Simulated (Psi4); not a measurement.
# CH3N (methanimine) at B3LYP/6-31G(d) (Cartesian functions)

Wanted: energy and gradient of CH3N (methanimine). 

The results are computed with Psi4 1.11.

**The experiment to reproduce.**

From NIST CCCBDB, for the gas: dipole moment 2 D.

The results are compared with them further down.

### 1 The structure to begin with

CH3N has 5 atoms, charge 0, and is taken as a singlet. As SMILES, `C=N`. Geometry: relaxed at PBE0-D4/def2-TZVP.

Bond lengths: C1–N2 1.261 Å, C1–H3 1.096 Å, C1–H4 1.092 Å, N2–H5 1.021 Å. Angles: C1–N2–H5 111.0°, N2–C1–H3 124.9°, N2–C1–H4 118.8°, H3–C1–H4 116.3°.

### 2 Energy and gradient at B3LYP/6-31G(d) (Cartesian functions)

Input file input.dat:

```
memory 1600 MB

molecule {
  0 1
  C     -0.037200    -0.386500     0.038000
  N      0.623200     0.654300    -0.225900
  H     -1.090200    -0.400600     0.342700
  H      0.457500    -1.356900    -0.036200
  H      0.046700     1.489800    -0.118600
  symmetry c1
}

set puream false
set e_convergence 1e-09
set d_convergence 1e-08
set scf_type pk
set dft_radial_points 99
set dft_spherical_points 590

e, wfn = gradient("b3lyp/6-31G*", return_wfn=True)
print_variables()
```

Run with:

```console
$ psi4 input.dat output.dat -n 1
```

output.dat:

```text
[...]
  Running in c1 symmetry.
[...]
  Nuclear repulsion =   33.051917185351492
[...]
  Multiplicity = 1
[...]
  Nalpha       = 8
  Nbeta        = 8
[...]
    Number of basis functions: 36
[...]
   @RKS iter   1:   -94.45602678021808   -2.70711e-01   1.65180e-02 DIIS/ADIIS
[...]
   @RKS iter  10:   -94.62702538476802   -1.39266e-12   4.06578e-09 DIIS
[...]
    Orbital Energies [Eh]
    ---------------------
    Doubly Occupied:
       1A    -14.330171     2A    -10.233201     3A     -0.906499
       4A     -0.621491     5A     -0.503203     6A     -0.428964
       7A     -0.331484     8A     -0.265904
[...]
  @RKS Final Energy:   -94.62702538476802
   => Energetics <=
    Nuclear Repulsion Energy =             33.0519171853514919
    One-Electron Energy =                -192.3137405616612341
    Two-Electron Energy =                  75.4828636476552788
    DFT Exchange-Correlation Energy =     -10.8480656561135582
    Empirical Dispersion Energy =           0.0000000000000000
    VV10 Nonlocal Energy =                  0.0000000000000000
    Total Energy =                        -94.6270253847680181
[...]
 Multipole Moments:
 ------------------------------------------------------------------------------------
     Multipole            Electronic (a.u.)      Nuclear  (a.u.)        Total (a.u.)
 ------------------------------------------------------------------------------------
 L = 1.  Multiply by 2.5417464519 to convert [e a0] to [Debye]
 Dipole X            :          0.5692904           -1.2954626           -0.7261722
 Dipole Y            :          0.5435440           -0.6646495           -0.1211056
 Dipole Z            :         -0.2025439            0.4205186            0.2179748
 Magnitude           :                                                    0.7677927
[...]
  -Total Gradient:
     Atom            X                  Y                   Z
    ------   -----------------  -----------------  -----------------
       1        0.006745276463     0.007612355851    -0.002484298954
       2       -0.011544486521    -0.007553088043     0.003864286540
       3        0.001919141840     0.001920998735    -0.000687974422
       4       -0.000026668747     0.001496240077    -0.000097966468
       5        0.002906564486    -0.003475407967    -0.000594074284
[...]
```

Wall time 6.9 s (1 thread of AMD EPYC 7B13 (Zen 3), shared host); peak memory 0.51 GiB.

### 3 Results

At B3LYP/6-31G* (Cartesian functions):

```
                quantity         value
            total energy  -94.62703 Eh
           dipole moment        1.95 D
             HOMO energy      -7.24 eV
             LUMO energy      -0.18 eV
           HOMO–LUMO gap       7.05 eV
largest force on an atom    0.737 eV/Å
```

What this shows: The largest force is 0.74 eV/Å: the shape isn't a stationary point for this species at this level. The measured dipole moment is 2.00 D (NIST CCCBDB); the computed value is 0.05 D (2.4 %) too low.
